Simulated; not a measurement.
# Computed properties of ZrS₂

ZrS$_{2}$:
Space group P-3m1 (No. 164); a = b = 3.680 Å, c = 5.933 Å, α = β = 90.00°, γ = 120.00°

```csv
atom,site,symmetry,x,y,z
Zr,1a,-3m.,0.0000,0.0000,0.0000
S,2d,3m.,0.3333,0.6667,0.2424
```

Space group P-3m1 (No. 164), CdI2 type; conventional cell a = b = 3.680 Å, c = 5.933 Å, α = β = 90.00°, γ = 120.00°.

Method: the unnamed program at the r²SCAN+D4 level (PAW). Geometry: relaxed at this level of theory. Other levels are named where they apply.

Cell and energy:

```
Quantity                                                      Result
-----------------------------------------------------  -------------
Volume per atom                                             23.20 Å³
Density                                                   3.71 g/cm³
Formation energy from the elements (no fitted shifts)  -1.81 eV/atom
```

Electronic structure:

```
Property                                                                            Value
------------------------------------------------  ---------------------------------------
Band gap                                                               1.26 eV (indirect)
Valence-band maximum                              on the K–Γ line, 83 % of the way from K
Conduction-band minimum                                       at L (3 equivalent valleys)
Smallest direct gap on the standard path                                          1.88 eV
Electron effective mass                              0.33, 1.0, 2.7 mₑ (principal values)
Electron effective mass with spin–orbit coupling     0.33, 1.0, 2.7 mₑ (principal values)
Hole effective mass with spin–orbit coupling          0.35, 1.5, 26 mₑ (principal values)
HSE06 gap on the r²SCAN+D4 cell                                                   1.75 eV
Gap with spin–orbit coupling                                                      1.25 eV
```

Mechanics:

```
Quantity                              Result
----------------------------------  --------
Bulk modulus (Birch–Murnaghan fit)  23.3 GPa
Pressure derivative B′                  12.7
```

Charges:

```
Quantity                    Result
-------------  -------------------
Bader charges  Zr +2.20, S -1.10 e
```

Measured values beside these (the calculation is for a static lattice, so differences also hold thermal and zero-point effects unless the basis says static lattice):

| quantity | measured | r²SCAN+D4 | basis and source |
|---|---|---|---|
| gap (eV) | 1.70 | 1.26 (1.25 with spin–orbit coupling); HSE06 1.75 | fundamental, indirect; temperature not stated; as given in Miłosz Rybak, Tomasz Woźniak, Magdalena Birowska et al., Nanomaterials (2022), arXiv:2210.12074 |
| a (Å) | 3.662 | 3.680 | temperature not stated; as given in Torbjörn Björkman, The Journal of Chemical Physics (2014), arXiv:1406.2436 |
| c (Å) | 5.805 | 5.933 | temperature not stated; as given in Torbjörn Björkman, The Journal of Chemical Physics (2014), arXiv:1406.2436 |
| ΔH_f (eV/atom) | -1.96 | -1.81 | room temperature; 298 K; as given in Yubo Zhang, Daniil A. Kitchaev, Julia Yang et al., npj Computational Materials (2018), doi:10.1038/s41524-018-0065-z |

Symmetry was held in the r²SCAN+D4 relaxation. The run is not spin-polarised. The references are the lowest solids computed at this level, not always the standard phases. Spin–orbit coupling is left out wherever it is not named.

Potentials: the later of the program's two PAW sets.
